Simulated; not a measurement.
System: chalcopyrite CuGaS2. Method: r²SCAN+rVV10 (PAW).

Settings: plane-wave cutoff 560 eV, 10×10×10 k mesh, Fermi–Dirac smearing 0.01 eV, no spin polarisation, scalar-relativistic PAW data made under PBE.

Properties against volume (c/a stays at 1.979):

Shape and atoms are relaxed at each volume.

```json
[
 {"V (Å³/atom)": "17.641", "P (GPa)": "4.02", "direct gap at Γ (eV)": "1.512"},
 {"V (Å³/atom)": "18.008", "P (GPa)": "1.89", "direct gap at Γ (eV)": "1.395"},
 {"V (Å³/atom)": "18.376", "P (GPa)": "0.00", "direct gap at Γ (eV)": "1.282"},
 {"V (Å³/atom)": "18.743", "P (GPa)": "-1.69", "direct gap at Γ (eV)": "1.175"},
 {"V (Å³/atom)": "19.111", "P (GPa)": "-3.20", "direct gap at Γ (eV)": "1.072"}
]
```

A straight line through the gaps at Γ against ln V gives a volume deformation potential dE_g(Γ)/d ln V of -5.5 eV: the gap at Γ widens under compression.

Measured, for comparison: band gap 2.5 eV (temperature not stated, no zero-point or thermal correction, direct or pseudo-direct at Γ; as tabulated in Ghosh et al. (2024), arXiv:2401.16805).

Spin–orbit coupling is not included.
